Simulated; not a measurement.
According to plane-wave PAW LDA, Rh in the fcc (Cu type) structure (Fm-3m) relaxes to a = 3.754 Å. Rh has 12 nearest neighbours from 2.65 Å (cuboctahedral).

Electronic character: metallic (no gap).

Measured, for comparison: a (Å) 3.794 [static lattice; 0 K; as given in Daniel Mejia-Rodriguez, S. B. Trickey, Physical review. B. (2018), arXiv:1807.09216] against 3.754. The calculation is for a static lattice.

The cell was relaxed with LDA under the symmetry of its start. The run is not spin-polarised. Spin–orbit coupling is left out wherever it is not named.

Potentials: the later of the program's two PAW sets.
